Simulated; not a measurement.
MgF$_{2}$ (rutile, P4_2/mnm) is relaxed with DFT-r²SCAN with PAW potentials. What lattice parameters of the conventional cell result?

a = 4.622 Å, c = 3.046 Å.

Give the free coordinates with the occupied sites.

In one choice of origin and axes:

```json
[
 {"atom": "Mg", "site": "2a", "symmetry": "m.mm", "x": "0.0000", "y": "0.0000", "z": "0.0000"},
 {"atom": "F", "site": "4f", "symmetry": "m.2m", "x": "0.3030", "y": "0.3030", "z": "0.0000"}
]
```

Is it a metal or does it have a gap at this level?

A gap of 8.07 eV, direct.

Measured, for comparison: gap (eV) 12.40 [temperature not stated; as given in Andrés Aguado, Andrés Ayuela, José M. López et al., Journal of the Physical Society of Japan (1999), arXiv:cond-mat/9901145] against 8.07. The calculation is for a static lattice.

Symmetry was held in the r²SCAN relaxation.

Potentials: the later of the program's two PAW sets.
